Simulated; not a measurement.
# CH4 (triplet): B97M-V, PBE0, B3LYP over a scan of the distance H1–H2 along a hydrogen transfer, cc-pVDZ

How well do these functionals follow the top wave-function level for CH4 (triplet) over a scan of the distance H1–H2 along a hydrogen transfer?

The runs use an electronic-structure code, Gaussian basis; cc-pVDZ, all electrons in the functionals.

Plan: B97M-V, PBE0, B3LYP, at 0.693 Å; 0.745 Å; 0.787 Å; 0.829 Å; 0.871 Å; 0.912 Å; 0.954 Å; 0.996 Å; 1.038 Å.

## 1. What is computed

The geometry derives from fragments relaxed apart (PBE0/def2-TZVP) and kept rigid, so it is no stationary point. A hydrogen atom is moved between rigid fragments.

5 atoms, charge 0, spin multiplicity 3.

Atoms are counted from 1 here; the program's logs count them from 0.

Bond lengths: H1–H2 0.745 Å, C3–H4 1.079 Å, C3–H5 1.079 Å. Angles: H4–C3–H5 134.8°.

No dispersion term is added; B97M-V holds VV10 nonlocal correlation. B3LYP takes the VWN-RPA correlation.

The geometry shown and the zero of energy belong to the point 0.745 Å. The yardstick, UCCSD(T), and other wave-function levels (R restricted, U unrestricted, valence and pair active spaces) come from earlier runs.

## 2. B97M-V, 0.693 Å

in.yaml

```yaml
crystal:
  periodic: [false, false, false]
  atoms:
    - {symbol: H, position_ang: [-1.956220, 0.000000, 0.000000]}
    - {symbol: H, position_ang: [-1.263220, 0.000000, 0.000000]}
    - {symbol: C, position_ang: [0.171780, 0.000000, 0.000000]}
    - {symbol: H, position_ang: [0.586248, 0.000000, 0.996161]}
    - {symbol: H, position_ang: [0.586248, 0.000000, -0.996161]}
basis:
  gaussian: {orbitals: cc-pVDZ}
magnetization: {spin_polarized: true, initial_magnetization: 2}
hamiltonian: {xc: {name: B97M-V}}
```

Started as:

```console
> dft run in.yaml --threads 1 --pin off --events-out ev --progress --plain --max-ram 2764MiB --backend cpu
```

The program printed, cut to the lines that bear on the results:

```text
Functional definition: B97M-V
  name "B97M-V"
  cite "Mardirossian & Head-Gordon, J. Chem. Phys. 142, 074111 (2015) doi:10.1063/1.4907719"
  cite "Becke, J. Chem. Phys. 107, 8554 (1997) doi:10.1063/1.475007"
  cite "Vydrov & Van Voorhis, J. Chem. Phys. 133, 244103 (2010) doi:10.1063/1.3521275"
  # Of w^i u^j: cxij and so on, Table III.
[...]
  gx(w, u) = cx00 + cx01*u + cx02*u^2 + (cx10 + cx11*u)*w
  gss(w, u) = css00 + css02*u^2 + css10*w + (css32*w^3 + css42*w^4)*u^2
  gos(w, u) = cos00 + cos01*u + cos03*u^3 + cos10*w + cos32*w^3*u^2
[...]
      + integral(e_c_pw_mod_opposite_spin*gos(b97_w_opposite, b97_u_opposite)) + vv10(b, c)
412 factors; their error is unknown
[...]
mean field -1096.50652465 eV, -40.2958715422 hartree, gradient 2.4e-5 eV, S^2 2.008822; 0 other end points of the search recorded, 0 dependent functions left out
reference -1096.50656027 eV, -40.2958728511 hartree; 6, 4 occupied and 28, 30 virtual orbitals, 412 factors
Total energy: -1096.50656027 eV, -40.2958728511 hartree
```

Wall time 1.3 s (1 thread of AMD EPYC 7R13, shared host).

From the report: ⟨S²⟩ of the determinant 2.009 (pure triplet: 2.00).

## 3. B97M-V, 0.745 Å

in.yaml

```yaml
crystal:
  periodic: [false, false, false]
  atoms:
    - {symbol: H, position_ang: [-1.959487, 0.000000, 0.000000]}
    - {symbol: H, position_ang: [-1.214487, 0.000000, 0.000000]}
    - {symbol: C, position_ang: [0.168513, 0.000000, 0.000000]}
    - {symbol: H, position_ang: [0.582981, 0.000000, 0.996161]}
    - {symbol: H, position_ang: [0.582981, 0.000000, -0.996161]}
basis:
  gaussian: {orbitals: cc-pVDZ}
magnetization: {spin_polarized: true, initial_magnetization: 2}
hamiltonian: {xc: {name: B97M-V}}
```

Same command.

The program printed, cut to the lines that bear on the results:

```text
Functional definition: B97M-V
  name "B97M-V"
  cite "Mardirossian & Head-Gordon, J. Chem. Phys. 142, 074111 (2015) doi:10.1063/1.4907719"
  cite "Becke, J. Chem. Phys. 107, 8554 (1997) doi:10.1063/1.475007"
  cite "Vydrov & Van Voorhis, J. Chem. Phys. 133, 244103 (2010) doi:10.1063/1.3521275"
  # Of w^i u^j: cxij and so on, Table III.
[...]
  gx(w, u) = cx00 + cx01*u + cx02*u^2 + (cx10 + cx11*u)*w
[...]
  gos(w, u) = cos00 + cos01*u + cos03*u^3 + cos10*w + cos32*w^3*u^2
[...]
      + integral(e_c_pw_mod_opposite_spin*gos(b97_w_opposite, b97_u_opposite)) + vv10(b, c)
412 factors; their error is unknown
[...]
mean field -1096.68882240 eV, -40.3025708608 hartree, gradient 2.4e-5 eV, S^2 2.009066; 0 other end points of the search recorded, 0 dependent functions left out
reference -1096.68885819 eV, -40.3025721761 hartree; 6, 4 occupied and 28, 30 virtual orbitals, 412 factors
Total energy: -1096.68885819 eV, -40.3025721761 hartree
```

It took 1.3 s on 1 thread of AMD EPYC 7R13, shared host.

From the report: ⟨S²⟩ of the determinant 2.009 (pure triplet: 2.00).

## 4. B97M-V, 0.787 Å

in.yaml

```yaml
crystal:
  periodic: [false, false, false]
  atoms:
    - {symbol: H, position_ang: [-1.962126, 0.000000, 0.000000]}
    - {symbol: H, position_ang: [-1.175126, 0.000000, 0.000000]}
    - {symbol: C, position_ang: [0.165874, 0.000000, 0.000000]}
    - {symbol: H, position_ang: [0.580342, 0.000000, 0.996161]}
    - {symbol: H, position_ang: [0.580342, 0.000000, -0.996161]}
basis:
  gaussian: {orbitals: cc-pVDZ}
magnetization: {spin_polarized: true, initial_magnetization: 2}
hamiltonian: {xc: {name: B97M-V}}
```

Same command.

The program printed, cut to the lines that bear on the results:

```text
Functional definition: B97M-V
  name "B97M-V"
  cite "Mardirossian & Head-Gordon, J. Chem. Phys. 142, 074111 (2015) doi:10.1063/1.4907719"
  cite "Becke, J. Chem. Phys. 107, 8554 (1997) doi:10.1063/1.475007"
  cite "Vydrov & Van Voorhis, J. Chem. Phys. 133, 244103 (2010) doi:10.1063/1.3521275"
  # Of w^i u^j: cxij and so on, Table III.
[...]
  gx(w, u) = cx00 + cx01*u + cx02*u^2 + (cx10 + cx11*u)*w
[...]
  gos(w, u) = cos00 + cos01*u + cos03*u^3 + cos10*w + cos32*w^3*u^2
[...]
      + integral(e_c_pw_mod_opposite_spin*gos(b97_w_opposite, b97_u_opposite)) + vv10(b, c)
412 factors; their error is unknown
[...]
mean field -1096.78761900 eV, -40.3062015691 hartree, gradient 2.7e-5 eV, S^2 2.009197; 0 other end points of the search recorded, 0 dependent functions left out
reference -1096.78765495 eV, -40.3062028900 hartree; 6, 4 occupied and 28, 30 virtual orbitals, 412 factors
Total energy: -1096.78765495 eV, -40.3062028900 hartree
```

Wall time 1.3 s (1 thread of AMD EPYC 7R13, shared host).

From the report: ⟨S²⟩ of the determinant 2.009 (pure triplet: 2.00).

From 0.745 Å: -0.099 eV.

## 5. B97M-V, 0.829 Å

in.yaml

```yaml
crystal:
  periodic: [false, false, false]
  atoms:
    - {symbol: H, position_ang: [-1.964765, 0.000000, 0.000000]}
    - {symbol: H, position_ang: [-1.135765, 0.000000, 0.000000]}
    - {symbol: C, position_ang: [0.163235, 0.000000, 0.000000]}
    - {symbol: H, position_ang: [0.577703, 0.000000, 0.996161]}
    - {symbol: H, position_ang: [0.577703, 0.000000, -0.996161]}
basis:
  gaussian: {orbitals: cc-pVDZ}
magnetization: {spin_polarized: true, initial_magnetization: 2}
hamiltonian: {xc: {name: B97M-V}}
```

Same command.

The program printed, cut to the lines that bear on the results:

```text
Functional definition: B97M-V
  name "B97M-V"
  cite "Mardirossian & Head-Gordon, J. Chem. Phys. 142, 074111 (2015) doi:10.1063/1.4907719"
  cite "Becke, J. Chem. Phys. 107, 8554 (1997) doi:10.1063/1.475007"
  cite "Vydrov & Van Voorhis, J. Chem. Phys. 133, 244103 (2010) doi:10.1063/1.3521275"
  # Of w^i u^j: cxij and so on, Table III.
[...]
  gx(w, u) = cx00 + cx01*u + cx02*u^2 + (cx10 + cx11*u)*w
[...]
  gos(w, u) = cos00 + cos01*u + cos03*u^3 + cos10*w + cos32*w^3*u^2
[...]
      + integral(e_c_pw_mod_opposite_spin*gos(b97_w_opposite, b97_u_opposite)) + vv10(b, c)
412 factors; their error is unknown
[...]
mean field -1096.85988872 eV, -40.3088574322 hartree, gradient 2.9e-5 eV, S^2 2.009211; 0 other end points of the search recorded, 0 dependent functions left out
reference -1096.85992483 eV, -40.3088587592 hartree; 6, 4 occupied and 28, 30 virtual orbitals, 412 factors
Total energy: -1096.85992483 eV, -40.3088587592 hartree
```

Run time: 1.2 s. Hardware: 1 thread of AMD EPYC 7R13, shared host.

From the report: ⟨S²⟩ of the determinant 2.009 (pure triplet: 2.00).

From 0.745 Å: -0.171 eV.

## 6. B97M-V, 0.871 Å

in.yaml

```yaml
crystal:
  periodic: [false, false, false]
  atoms:
    - {symbol: H, position_ang: [-1.967404, 0.000000, 0.000000]}
    - {symbol: H, position_ang: [-1.096404, 0.000000, 0.000000]}
    - {symbol: C, position_ang: [0.160596, 0.000000, 0.000000]}
    - {symbol: H, position_ang: [0.575064, 0.000000, 0.996161]}
    - {symbol: H, position_ang: [0.575064, 0.000000, -0.996161]}
basis:
  gaussian: {orbitals: cc-pVDZ}
magnetization: {spin_polarized: true, initial_magnetization: 2}
hamiltonian: {xc: {name: B97M-V}}
```

Same command.

The program printed, cut to the lines that bear on the results:

```text
Functional definition: B97M-V
  name "B97M-V"
  cite "Mardirossian & Head-Gordon, J. Chem. Phys. 142, 074111 (2015) doi:10.1063/1.4907719"
  cite "Becke, J. Chem. Phys. 107, 8554 (1997) doi:10.1063/1.475007"
  cite "Vydrov & Van Voorhis, J. Chem. Phys. 133, 244103 (2010) doi:10.1063/1.3521275"
  # Of w^i u^j: cxij and so on, Table III.
[...]
  gx(w, u) = cx00 + cx01*u + cx02*u^2 + (cx10 + cx11*u)*w
[...]
  gos(w, u) = cos00 + cos01*u + cos03*u^3 + cos10*w + cos32*w^3*u^2
[...]
      + integral(e_c_pw_mod_opposite_spin*gos(b97_w_opposite, b97_u_opposite)) + vv10(b, c)
412 factors; their error is unknown
[...]
mean field -1096.91483105 eV, -40.3108765256 hartree, gradient 2.4e-5 eV, S^2 2.009052; 0 other end points of the search recorded, 0 dependent functions left out
reference -1096.91486732 eV, -40.3108778585 hartree; 6, 4 occupied and 28, 30 virtual orbitals, 412 factors
Total energy: -1096.91486732 eV, -40.3108778585 hartree
```

Run time: 1.3 s. Hardware: 1 thread of AMD EPYC 7R13, shared host.

From the report: ⟨S²⟩ of the determinant 2.009 (pure triplet: 2.00).

From 0.745 Å: -0.226 eV.

## 7. B97M-V, 0.912 Å

in.yaml

```yaml
crystal:
  periodic: [false, false, false]
  atoms:
    - {symbol: H, position_ang: [-1.969980, 0.000000, 0.000000]}
    - {symbol: H, position_ang: [-1.057980, 0.000000, 0.000000]}
    - {symbol: C, position_ang: [0.158020, 0.000000, 0.000000]}
    - {symbol: H, position_ang: [0.572488, 0.000000, 0.996161]}
    - {symbol: H, position_ang: [0.572488, 0.000000, -0.996161]}
basis:
  gaussian: {orbitals: cc-pVDZ}
magnetization: {spin_polarized: true, initial_magnetization: 2}
hamiltonian: {xc: {name: B97M-V}}
```

Launched as before.

The program printed, cut to the lines that bear on the results:

```text
Functional definition: B97M-V
  name "B97M-V"
  cite "Mardirossian & Head-Gordon, J. Chem. Phys. 142, 074111 (2015) doi:10.1063/1.4907719"
  cite "Becke, J. Chem. Phys. 107, 8554 (1997) doi:10.1063/1.475007"
  cite "Vydrov & Van Voorhis, J. Chem. Phys. 133, 244103 (2010) doi:10.1063/1.3521275"
  # Of w^i u^j: cxij and so on, Table III.
[...]
  gx(w, u) = cx00 + cx01*u + cx02*u^2 + (cx10 + cx11*u)*w
[...]
  gos(w, u) = cos00 + cos01*u + cos03*u^3 + cos10*w + cos32*w^3*u^2
[...]
      + integral(e_c_pw_mod_opposite_spin*gos(b97_w_opposite, b97_u_opposite)) + vv10(b, c)
412 factors; their error is unknown
[...]
mean field -1096.95483958 eV, -40.3123468120 hartree, gradient 9.0e-5 eV, S^2 2.008716; 0 other end points of the search recorded, 0 dependent functions left out
reference -1096.95487600 eV, -40.3123481503 hartree; 6, 4 occupied and 28, 30 virtual orbitals, 412 factors
Total energy: -1096.95487600 eV, -40.3123481503 hartree
```

Wall time 1.2 s (1 thread of AMD EPYC 7R13, shared host).

From the report: ⟨S²⟩ of the determinant 2.009 (pure triplet: 2.00).

From 0.745 Å: -0.266 eV.

## 8. B97M-V, 0.954 Å

in.yaml

```yaml
crystal:
  periodic: [false, false, false]
  atoms:
    - {symbol: H, position_ang: [-1.972619, 0.000000, 0.000000]}
    - {symbol: H, position_ang: [-1.018619, 0.000000, 0.000000]}
    - {symbol: C, position_ang: [0.155381, 0.000000, 0.000000]}
    - {symbol: H, position_ang: [0.569849, 0.000000, 0.996161]}
    - {symbol: H, position_ang: [0.569850, 0.000000, -0.996161]}
basis:
  gaussian: {orbitals: cc-pVDZ}
magnetization: {spin_polarized: true, initial_magnetization: 2}
hamiltonian: {xc: {name: B97M-V}}
```

Launched as before.

The program printed, cut to the lines that bear on the results:

```text
Functional definition: B97M-V
  name "B97M-V"
  cite "Mardirossian & Head-Gordon, J. Chem. Phys. 142, 074111 (2015) doi:10.1063/1.4907719"
  cite "Becke, J. Chem. Phys. 107, 8554 (1997) doi:10.1063/1.475007"
  cite "Vydrov & Van Voorhis, J. Chem. Phys. 133, 244103 (2010) doi:10.1063/1.3521275"
  # Of w^i u^j: cxij and so on, Table III.
[...]
  gx(w, u) = cx00 + cx01*u + cx02*u^2 + (cx10 + cx11*u)*w
[...]
  gos(w, u) = cos00 + cos01*u + cos03*u^3 + cos10*w + cos32*w^3*u^2
[...]
      + integral(e_c_pw_mod_opposite_spin*gos(b97_w_opposite, b97_u_opposite)) + vv10(b, c)
412 factors; their error is unknown
[...]
mean field -1096.97953467 eV, -40.3132543396 hartree, gradient 8.5e-5 eV, S^2 2.008236; 0 other end points of the search recorded, 0 dependent functions left out
reference -1096.97957121 eV, -40.3132556827 hartree; 6, 4 occupied and 28, 30 virtual orbitals, 412 factors
Total energy: -1096.97957121 eV, -40.3132556827 hartree
```

Run time: 1.3 s. Hardware: 1 thread of AMD EPYC 7R13, shared host.

From the report: ⟨S²⟩ of the determinant 2.008 (pure triplet: 2.00).

From 0.745 Å: -0.291 eV.

## 9. B97M-V, 0.996 Å

in.yaml

```yaml
crystal:
  periodic: [false, false, false]
  atoms:
    - {symbol: H, position_ang: [-1.975257, 0.000000, 0.000000]}
    - {symbol: H, position_ang: [-0.979257, 0.000000, 0.000000]}
    - {symbol: C, position_ang: [0.152743, 0.000000, 0.000000]}
    - {symbol: H, position_ang: [0.567211, 0.000000, 0.996161]}
    - {symbol: H, position_ang: [0.567211, 0.000000, -0.996161]}
basis:
  gaussian: {orbitals: cc-pVDZ}
magnetization: {spin_polarized: true, initial_magnetization: 2}
hamiltonian: {xc: {name: B97M-V}}
```

Launched as before.

The program printed, cut to the lines that bear on the results:

```text
Functional definition: B97M-V
  name "B97M-V"
  cite "Mardirossian & Head-Gordon, J. Chem. Phys. 142, 074111 (2015) doi:10.1063/1.4907719"
  cite "Becke, J. Chem. Phys. 107, 8554 (1997) doi:10.1063/1.475007"
  cite "Vydrov & Van Voorhis, J. Chem. Phys. 133, 244103 (2010) doi:10.1063/1.3521275"
  # Of w^i u^j: cxij and so on, Table III.
[...]
  gx(w, u) = cx00 + cx01*u + cx02*u^2 + (cx10 + cx11*u)*w
[...]
  gos(w, u) = cos00 + cos01*u + cos03*u^3 + cos10*w + cos32*w^3*u^2
[...]
      + integral(e_c_pw_mod_opposite_spin*gos(b97_w_opposite, b97_u_opposite)) + vv10(b, c)
412 factors; their error is unknown
[...]
mean field -1096.98071334 eV, -40.3132976552 hartree, gradient 7.6e-5 eV, S^2 2.007700; 0 other end points of the search recorded, 0 dependent functions left out
reference -1096.98075000 eV, -40.3132990023 hartree; 6, 4 occupied and 28, 30 virtual orbitals, 412 factors
Total energy: -1096.98075000 eV, -40.3132990023 hartree
```

It took 1.3 s on 1 thread of AMD EPYC 7R13, shared host.

From the report: ⟨S²⟩ of the determinant 2.008 (pure triplet: 2.00).

From 0.745 Å: -0.292 eV.

## 10. B97M-V, 1.038 Å

in.yaml

```yaml
crystal:
  periodic: [false, false, false]
  atoms:
    - {symbol: H, position_ang: [-1.977896, 0.000000, 0.000000]}
    - {symbol: H, position_ang: [-0.939896, 0.000000, 0.000000]}
    - {symbol: C, position_ang: [0.150104, 0.000000, 0.000000]}
    - {symbol: H, position_ang: [0.564572, 0.000000, 0.996161]}
    - {symbol: H, position_ang: [0.564572, 0.000000, -0.996161]}
basis:
  gaussian: {orbitals: cc-pVDZ}
magnetization: {spin_polarized: true, initial_magnetization: 2}
hamiltonian: {xc: {name: B97M-V}}
```

The command is unchanged.

The program printed, cut to the lines that bear on the results:

```text
Functional definition: B97M-V
  name "B97M-V"
  cite "Mardirossian & Head-Gordon, J. Chem. Phys. 142, 074111 (2015) doi:10.1063/1.4907719"
  cite "Becke, J. Chem. Phys. 107, 8554 (1997) doi:10.1063/1.475007"
  cite "Vydrov & Van Voorhis, J. Chem. Phys. 133, 244103 (2010) doi:10.1063/1.3521275"
  # Of w^i u^j: cxij and so on, Table III.
[...]
  gx(w, u) = cx00 + cx01*u + cx02*u^2 + (cx10 + cx11*u)*w
[...]
  gos(w, u) = cos00 + cos01*u + cos03*u^3 + cos10*w + cos32*w^3*u^2
[...]
      + integral(e_c_pw_mod_opposite_spin*gos(b97_w_opposite, b97_u_opposite)) + vv10(b, c)
412 factors; their error is unknown
[...]
mean field -1096.94743681 eV, -40.3120747652 hartree, gradient 7.3e-5 eV, S^2 2.007172; 0 other end points of the search recorded, 0 dependent functions left out
reference -1096.94747356 eV, -40.3120761157 hartree; 6, 4 occupied and 28, 30 virtual orbitals, 412 factors
Total energy: -1096.94747356 eV, -40.3120761157 hartree
```

It took 1.2 s on 1 thread of AMD EPYC 7R13, shared host.

From the report: ⟨S²⟩ of the determinant 2.007 (pure triplet: 2.00).

From 0.745 Å: -0.259 eV.

## 11. PBE0, 0.693 Å

in.yaml

```yaml
crystal:
  periodic: [false, false, false]
  atoms:
    - {symbol: H, position_ang: [-1.956220, 0.000000, 0.000000]}
    - {symbol: H, position_ang: [-1.263220, 0.000000, 0.000000]}
    - {symbol: C, position_ang: [0.171780, 0.000000, 0.000000]}
    - {symbol: H, position_ang: [0.586248, 0.000000, 0.996161]}
    - {symbol: H, position_ang: [0.586248, 0.000000, -0.996161]}
basis:
  gaussian: {orbitals: cc-pVDZ}
magnetization: {spin_polarized: true, initial_magnetization: 2}
hamiltonian: {xc: {name: PBE0}}
output: {forces: true, orbitals: {seedname: orbitals}}
```

Same command.

The program printed:

```text
Functional definition: PBE0
  name "PBE0"
  cite "Adamo & Barone, J. Chem. Phys. 110, 6158 (1999) doi:10.1063/1.478522"
  cite "Perdew, Burke & Ernzerhof, Phys. Rev. Lett. 77, 3865 (1996) doi:10.1103/PhysRevLett.77.3865"
  parent pbe
  parameter a = 0.25
  parameter kappa = 0.804
  parameter beta = 0.06672455060314922
  exchange = (1 - a)*pbe_x(kappa = kappa, mu = beta*pi^2/3) + a*exact_x
  correlation = pbe_c(beta = beta)
302 factors; integrals over basis functions are off by at most 1.4e-3 eV
mean field evaluation 1: about -1093.9619 eV, gradient 1.4e1 eV
mean field evaluation 2: about -1094.3002 eV, gradient 1.2e1 eV
mean field evaluation 4: about -1095.1441 eV, gradient 2.0e-1 eV
mean field evaluation 8: about -1095.1427 eV, gradient 2.7e-3 eV
mean field -1095.14274136 eV, -40.2457534305 hartree, gradient 6.8e-5 eV, S^2 2.010392; 0 other end points of the search recorded, 0 dependent functions left out
the calculation of the forces begins
reference -1095.14276054 eV, -40.2457541356 hartree; 6, 4 occupied and 28, 30 virtual orbitals, 302 factors
Total energy: -1095.14276054 eV, -40.2457541356 hartree
Atom 0 at    -1.956220     0.000000     0.000000 Å, force    -5.785348     0.000000     0.000000 eV/Å
Atom 1 at    -1.263220     0.000000     0.000000 Å, force     4.514028    -0.000000    -0.000000 eV/Å
Atom 2 at     0.171780     0.000000     0.000000 Å, force     0.423676    -0.000000     0.000000 eV/Å
Atom 3 at     0.586248     0.000000     0.996161 Å, force     0.423822     0.000000     0.281770 eV/Å
Atom 4 at     0.586248     0.000000    -0.996161 Å, force     0.423822     0.000000    -0.281770 eV/Å
Dipole moment:     0.110547     0.000000    -0.000000 e Å
```

Wall time 0.52 s (1 thread of AMD EPYC 7R13, shared host).

From the report: ⟨S²⟩ of the determinant 2.010 (pure triplet: 2.00).

## 12. PBE0, 0.745 Å

in.yaml

```yaml
crystal:
  periodic: [false, false, false]
  atoms:
    - {symbol: H, position_ang: [-1.959487, 0.000000, 0.000000]}
    - {symbol: H, position_ang: [-1.214487, 0.000000, 0.000000]}
    - {symbol: C, position_ang: [0.168513, 0.000000, 0.000000]}
    - {symbol: H, position_ang: [0.582981, 0.000000, 0.996161]}
    - {symbol: H, position_ang: [0.582981, 0.000000, -0.996161]}
basis:
  gaussian: {orbitals: cc-pVDZ}
magnetization: {spin_polarized: true, initial_magnetization: 2}
hamiltonian: {xc: {name: PBE0}}
output: {forces: true, orbitals: {seedname: orbitals}}
```

The command is unchanged.

The program printed:

```text
Functional definition: PBE0
  name "PBE0"
  cite "Adamo & Barone, J. Chem. Phys. 110, 6158 (1999) doi:10.1063/1.478522"
  cite "Perdew, Burke & Ernzerhof, Phys. Rev. Lett. 77, 3865 (1996) doi:10.1103/PhysRevLett.77.3865"
  parent pbe
  parameter a = 0.25
  parameter kappa = 0.804
  parameter beta = 0.06672455060314922
  exchange = (1 - a)*pbe_x(kappa = kappa, mu = beta*pi^2/3) + a*exact_x
  correlation = pbe_c(beta = beta)
302 factors; integrals over basis functions are off by at most 1.3e-3 eV
mean field evaluation 1: about -1094.0692 eV, gradient 1.5e1 eV
mean field evaluation 2: about -1094.3520 eV, gradient 1.3e1 eV
mean field evaluation 4: about -1095.3318 eV, gradient 2.1e-1 eV
mean field evaluation 8: about -1095.3308 eV, gradient 2.8e-3 eV
mean field -1095.33078591 eV, -40.2526639401 hartree, gradient 6.8e-5 eV, S^2 2.011388; 0 other end points of the search recorded, 0 dependent functions left out
the calculation of the forces begins
reference -1095.33080598 eV, -40.2526646779 hartree; 6, 4 occupied and 28, 30 virtual orbitals, 302 factors
Total energy: -1095.33080598 eV, -40.2526646779 hartree
Atom 0 at    -1.959487     0.000000     0.000000 Å, force    -3.921858    -0.000000    -0.000000 eV/Å
Atom 1 at    -1.214487     0.000000     0.000000 Å, force     2.861131     0.000000    -0.000000 eV/Å
Atom 2 at     0.168513     0.000000     0.000000 Å, force     0.139306    -0.000000    -0.000000 eV/Å
Atom 3 at     0.582981     0.000000     0.996161 Å, force     0.460710     0.000000     0.260523 eV/Å
Atom 4 at     0.582981     0.000000    -0.996161 Å, force     0.460710     0.000000    -0.260523 eV/Å
Dipole moment:     0.120608    -0.000000     0.000000 e Å
```

It took 0.46 s on 1 thread of AMD EPYC 7R13, shared host.

From the report: ⟨S²⟩ of the determinant 2.011 (pure triplet: 2.00).

(Part 1 of 3 ends here.)
